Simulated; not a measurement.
# BNH (quartet): correlated methods under varied settings at scale of all distances = 2.018

What do other methods and options give for BNH (quartet) at this geometry, and how long do they take?

The runs use an electronic-structure code, Gaussian basis; the settings change from run to run.

16 further runs of the same task are left out: 8 that didn't finish, 8 set aside as unsound or not needed. Runs told in other sessions of the task aren't counted.

### 1 The system

The geometry derives from a PBE0/def2-TZVP stationary point (not a proven minimum). All distances are scaled together.

3 atoms, charge 0, spin multiplicity 4.

Atoms are counted from 1 here; the program's logs count them from 0.

No contacts short enough for the rule that draws bonds.

### 2 NEVPT4(SD)(9,6)/cc-pVDZ

Input file in.yaml:

```yaml
crystal:
  periodic: [false, false, false]
  atoms:
    - {symbol: B, position_ang: [0.000000, -0.373788, 1.559853]}
    - {symbol: N, position_ang: [0.000000, 0.176426, -1.422728]}
    - {symbol: H, position_ang: [0.000000, 1.557507, 3.040018]}
basis:
  gaussian: {orbitals: cc-pVDZ}
magnetization: {spin_polarized: false, initial_magnetization: 3}
correlation: {method: fic_nevpt4_sd, electrons: outside_noble_gas, active_space: {window: {electrons: 9, orbitals: 6}}}
accuracy: high
```

Command:

```console
$ dft run in.yaml --threads 1 --pin off --events-out ev --progress --plain --max-ram 2393MiB
```

Standard output:

```text
Functional definition: HF
  name "HF"
  cite "Fock, Z. Phys. 61, 126 (1930) doi:10.1007/BF01340294"
  parent pbe
  exchange = exact_x
  correlation = 0
616 factors; integrals over basis functions are off by at most 4.4e-9 eV
mean field evaluation 1: about -2155.6180 eV, gradient 1.3e1 eV
mean field evaluation 2: about -2155.6184 eV, gradient 1.3e1 eV
mean field evaluation 4: about -2154.8155 eV, gradient 1.8e1 eV
mean field evaluation 8: about -2159.9919 eV, gradient 2.8e0 eV
mean field evaluation 16: about -2160.1288 eV, gradient 3.6e-8 eV
mean field evaluation 32: about -2160.1278 eV, gradient 2.5e-1 eV
mean field -2160.12881660 eV, -79.3832698221 hartree, gradient 3.6e-8 eV, S^2 3.750000; 2 other end points of the search recorded, 0 dependent functions left out
reference -2160.12881660 eV, -79.3832698221 hartree; 8, 5 occupied and 25, 28 virtual orbitals, 616 factors
state -2160.12882044 eV, -79.3832699634 hartree
state -2160.12882044 eV, -79.3832699634 hartree; corrected -2165.21190300 eV, -79.5700698018 hartree
Total energy: -2165.21190300 eV, -79.5700698018 hartree
```

Wall time 0.63 s (1 thread of INTEL XEON PLATINUM 8581C at 2.10GHz, shared host).

From the report: 10 determinants; active occupations 2.00, 2.00, 2.00, 1.00, 1.00, 1.00.

### 3 MRCISD+Q(relaxed)(7,8)/6-31G

Input file in.yaml:

```yaml
crystal:
  periodic: [false, false, false]
  atoms:
    - {symbol: B, position_ang: [0.000000, -0.373788, 1.559853]}
    - {symbol: N, position_ang: [0.000000, 0.176426, -1.422728]}
    - {symbol: H, position_ang: [0.000000, 1.557507, 3.040018]}
basis:
  gaussian: {orbitals: 6-31G}
magnetization: {spin_polarized: false, initial_magnetization: 3}
correlation: {method: fic_mrcisd_q_relaxed, electrons: outside_noble_gas, active_space: {window: {electrons: 7, orbitals: 8}}}
accuracy: high
scf: {lower_state_search: off}
```

Same command.

Standard output (excerpt; [...] marks lines left out):

```text
Functional definition: HF
  name "HF"
  cite "Fock, Z. Phys. 61, 126 (1930) doi:10.1007/BF01340294"
  parent pbe
[...]
463 factors; integrals over basis functions are off by at most 3.4e-9 eV
[...]
mean field -2157.12478591 eV, -79.2728737305 hartree, gradient 6.3e-8 eV, S^2 3.750000; 0 other end points of the search recorded, 0 dependent functions left out
reference -2157.12478591 eV, -79.2728737305 hartree; 8, 5 occupied and 12, 15 virtual orbitals, 463 factors
state -2162.24602939 eV, -79.4610759570 hartree
contracted CI cycle   1: correlation 0.00000000 eV, 0.0000000000 hartree, residual 8.82e0 eV
contracted CI cycle   2: correlation -1.24057454 eV, -0.0455902734 hartree, residual 1.37e0 eV
contracted CI cycle   3: correlation -1.27442710 eV, -0.0468343322 hartree, residual 5.06e-1 eV
contracted CI cycle   4: correlation -1.27945592 eV, -0.0470191380 hartree, residual 1.71e-1 eV
[...]
contracted CI cycle  13: correlation -1.28065675 eV, -0.0470632675 hartree, residual 1.21e-3 eV
contracted CI cycle  14: correlation -1.28065680 eV, -0.0470632692 hartree, residual 6.38e-4 eV
contracted CI cycle  15: correlation -1.28065681 eV, -0.0470632697 hartree, residual 3.48e-4 eV
contracted CI cycle  16: correlation -1.28065681 eV, -0.0470632699 hartree, residual 2.19e-4 eV
contracted CI cycle  17: correlation -1.28065682 eV, -0.0470632699 hartree, residual 1.39e-4 eV
contracted CI cycle  18: correlation -1.28065682 eV, -0.0470632699 hartree, residual 8.23e-5 eV
contracted CI cycle  19: correlation -1.28065682 eV, -0.0470632700 hartree, residual 4.75e-5 eV
contracted CI cycle  20: correlation -1.28065682 eV, -0.0470632700 hartree, residual 2.87e-5 eV
state -2162.24602939 eV, -79.4610759570 hartree; corrected -2163.55738631 eV, -79.5092674349 hartree
Total energy: -2163.55738631 eV, -79.5092674349 hartree
Checks for a lower state left out: stability, starts, cluster_reference, orbital_swaps, neighbouring_geometries, increment
```

Wall time 2.7 s (1 thread of INTEL XEON PLATINUM 8581C at 2.10GHz, shared host).

From the report: 792 determinants; active occupations 1.89, 1.70, 1.00, 1.00, 1.00, 0.29, 0.06, 0.06.

### 4 MP2 on UHF/cc-pVDZ

Input file in.yaml:

```yaml
crystal:
  periodic: [false, false, false]
  atoms:
    - {symbol: B, position_ang: [0.000000, -0.373788, 1.559853]}
    - {symbol: N, position_ang: [0.000000, 0.176426, -1.422728]}
    - {symbol: H, position_ang: [0.000000, 1.557507, 3.040018]}
basis:
  gaussian: {orbitals: cc-pVDZ, fitting: {mean_field: def2-universal-jkfit}}
magnetization: {spin_polarized: true, initial_magnetization: 3}
hamiltonian: {pseudopotentials: {relativity: scalar}}
correlation: {method: mp2, electrons: outside_noble_gas}
output: {forces: true}
```

The command is unchanged.

Standard output (excerpt; [...] marks lines left out):

```text
Functional definition: HF
  name "HF"
  cite "Fock, Z. Phys. 61, 126 (1930) doi:10.1007/BF01340294"
  parent pbe
[...]
170 factors; integrals over basis functions are off by at most 6.2e-1 eV
[...]
mean field -2162.20682840 eV, -79.4596353472 hartree, gradient 6.3e-7 eV, S^2 4.568691; 19 other end points of the search recorded, 0 dependent functions left out
2 core orbitals not correlated: weight in the atoms' cores, before any rotation towards them, 1.000 or more for the frozen orbitals, at most 0.000 for the correlated occupied ones
reference -2162.20682840 eV, -79.4596353472 hartree; 6, 3 occupied and 25, 28 virtual orbitals, 170 factors
second order -3.06292686 eV of doubles, -0.00000000 eV of singles
[...]
Total energy: -2165.26975526 eV, -79.5721958332 hartree
Relativity: scalar
Atom 0 at     0.000000    -0.373788     1.559853 Å, force    -0.000000     0.607369     0.531700 eV/Å
Atom 1 at     0.000000     0.176426    -1.422728 Å, force     0.000000     0.010946    -0.057210 eV/Å
Atom 2 at     0.000000     1.557507     3.040018 Å, force     0.000000    -0.618315    -0.474490 eV/Å
Dipole moment:    -0.000000    -0.128032    -0.114700 e Å
```

It took 0.66 s on 1 thread of INTEL XEON PLATINUM 8581C at 2.10GHz, shared host.

From the report: ⟨S²⟩ of the determinant 4.569 (pure quartet: 3.75). The determinant of MP2 (⟨S²⟩ 4.57) is far from a pure spin state, so its energy mixes those of several spin states; that is harmless only where they are near-degenerate.

### 5 CCSD on UHF/6-31++G**

Input file in.yaml:

```yaml
crystal:
  periodic: [false, false, false]
  atoms:
    - {symbol: B, position_ang: [0.000000, -0.373788, 1.559853]}
    - {symbol: N, position_ang: [0.000000, 0.176426, -1.422728]}
    - {symbol: H, position_ang: [0.000000, 1.557507, 3.040018]}
basis:
  gaussian: {orbitals: "6-31++G**"}
magnetization: {spin_polarized: true, initial_magnetization: 3}
correlation: {method: ccsd, electrons: outside_noble_gas, diis_vectors: 2}
```

Launched as before.

Standard output (excerpt; [...] marks lines left out):

```text
Functional definition: HF
  name "HF"
  cite "Fock, Z. Phys. 61, 126 (1930) doi:10.1007/BF01340294"
  parent pbe
[...]
391 factors; integrals over basis functions are off by at most 6.6e-4 eV
[...]
mean field -2161.03830180 eV, -79.4166927866 hartree, gradient 1.3e-6 eV, S^2 4.561475; 30 other end points of the search recorded, 0 dependent functions left out
determinant -2161.03830180 eV, -79.4166927866 hartree, with singles and doubles -2165.36550559 eV, -79.5757145930 hartree
determinant -2161.02731394 eV, -79.4162889904 hartree, with singles and doubles -2165.32079149 eV, -79.5740713800 hartree
determinant -2160.80315698 eV, -79.4080513740 hartree, with singles and doubles -2164.79249291 eV, -79.5546567653 hartree
determinant -2160.78859302 eV, -79.4075161584 hartree, with singles and doubles -2164.79179213 eV, -79.5546310122 hartree
[...]
determinant -2161.03830180 eV, -79.4166927866 hartree, with singles and doubles -2165.52797274 eV, -79.5816851506 hartree
determinant -2161.02731394 eV, -79.4162889904 hartree, with singles and doubles -2165.51700150 eV, -79.5812819650 hartree
determinant -2160.78364512 eV, -79.4073343265 hartree, with singles and doubles -2164.86135325 eV, -79.5571873363 hartree
determinant -2160.07254938 eV, -79.3812020398 hartree, with singles and doubles -2165.56499841 eV, -79.5830458188 hartree
2 core orbitals not correlated: weight in the atoms' cores, before any rotation towards them, 1.000 or more for the frozen orbitals, at most 0.000 for the correlated occupied ones
reference -2161.03830180 eV, -79.4166927866 hartree; 6, 3 occupied and 36, 39 virtual orbitals, 391 factors
second order -3.11893880 eV of doubles, -0.00000000 eV of singles
cycle   1  -4.48966973 eV  change    1.2e-6 eV  update   5.9e-6
[...]
cycle   6  -4.48965267 eV  change    2.3e-6 eV  update   1.5e-6
Total energy: -2165.52795447 eV, -79.5816844791 hartree
```

It took 8 s on 1 thread of INTEL XEON PLATINUM 8581C at 2.10GHz, shared host.

From the report: ⟨S²⟩ of the determinant 4.561 (pure quartet: 3.75); correlation -4.4897 eV; T1 0.080; largest double amplitude 0.16. The determinant of CCSD (⟨S²⟩ 4.56) is far from a pure spin state, so its energy mixes those of several spin states; that is harmless only where they are near-degenerate.

### 6 CASSCF(5,9)/def2-SVP

Input file in.yaml:

```yaml
crystal:
  periodic: [false, false, false]
  atoms:
    - {symbol: B, position_ang: [0.000000, -0.373788, 1.559853]}
    - {symbol: N, position_ang: [0.000000, 0.176426, -1.422728]}
    - {symbol: H, position_ang: [0.000000, 1.557507, 3.040018]}
basis:
  gaussian: {orbitals: def2-SVP}
magnetization: {spin_polarized: false, initial_magnetization: 3}
correlation: {active_space: {window: {electrons: 5, orbitals: 9}}}
```

The command is unchanged.

Standard output:

```text
Functional definition: HF
  name "HF"
  cite "Fock, Z. Phys. 61, 126 (1930) doi:10.1007/BF01340294"
  parent pbe
  exchange = exact_x
  correlation = 0
335 factors; integrals over basis functions are off by at most 4.7e-4 eV
mean field evaluation 1: about -2153.0069 eV, gradient 1.4e1 eV
mean field evaluation 2: about -2153.0078 eV, gradient 1.4e1 eV
mean field evaluation 4: about -2152.4489 eV, gradient 1.8e1 eV
mean field evaluation 8: about -2157.7351 eV, gradient 1.7e0 eV
mean field evaluation 16: about -2157.7703 eV, gradient 1.0e-6 eV
mean field evaluation 32: about -2157.2530 eV, gradient 4.9e0 eV
mean field -2157.77028467 eV, -79.2965953722 hartree, gradient 1.0e-6 eV, S^2 3.750000; 2 other end points of the search recorded, 0 dependent functions left out
reference -2157.77028467 eV, -79.2965953722 hartree; 8, 5 occupied and 25, 28 virtual orbitals, 335 factors
state -2159.64968328 eV, -79.3656619974 hartree
Total energy: -2159.64968328 eV, -79.3656619974 hartree
```

Wall time 5.5 s (1 thread of INTEL XEON PLATINUM 8581C at 2.10GHz, shared host).

From the report: 1,134 determinants; active occupations 1.70, 1.00, 1.00, 1.00, 0.29, 0.00, 0.00, 0.00, 0.00.

(Continued in part 2 of 2.)

Hardware used for the timed runs behind this: one thread of Intel Xeon Platinum 8581C. The machines were shared with other jobs. The program was a development build.
